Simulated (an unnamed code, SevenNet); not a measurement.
## Ladder of methods for the enthalpy of formation of tetradymite Bi2Te3

Reference value: -0.163 ± 0.004 eV/atom (measured, 298 K, copied from a table, unchecked, not corrected to a static lattice; as tabulated in Wang et al. (2021), doi:10.1038/s41598-021-94550-5).

```
level (code)           value (eV/atom)
---------------------  ---------------
SevenNet-0 (SevenNet)           -0.272
LDA (unnamed code)                       [?]
PBE (unnamed code)                       [?]
PBE-D4 (unnamed code)                 -0.235
r²SCAN (unnamed code)                 -0.272
HSE06 (unnamed code)                  -0.257
PBE0 (unnamed code)                   -0.257
```

Some entries are withheld; supply them.


- LDA (unnamed code), value (eV/atom): -0.216
- PBE (unnamed code), value (eV/atom): -0.241

Differences against the reference: SevenNet-0 -0.109 eV/atom, LDA -0.053 eV/atom, PBE -0.078 eV/atom, PBE-D4 -0.072 eV/atom, r²SCAN -0.109 eV/atom, HSE06 -0.094 eV/atom, PBE0 -0.094 eV/atom.

Closest of these to the reference: LDA (-0.053 eV/atom). Farthest off: SevenNet-0 (-0.109 eV/atom), r²SCAN (-0.109 eV/atom). All 7 levels lie below the reference.

The measured value isn't corrected to a static lattice, so vibrations enter the comparison.  Density-functional levels without +SOC have no spin–orbit coupling, which shifts binding energies of heavy elements. LDA, PBE, r²SCAN, HSE06, PBE0: the cell comes from a level without a dispersion term, which matters for the spacing of layers, chains or molecules. Each level is taken at its own relaxed cell. The unnamed code's density-functional and Hartree–Fock values are scalar-relativistic unless marked +SOC, with PAW data made under PBE.

Machine-learned potentials (SevenNet-0) are trained on DFT data, which may include these solids.

Differences are worked out from the printed values.
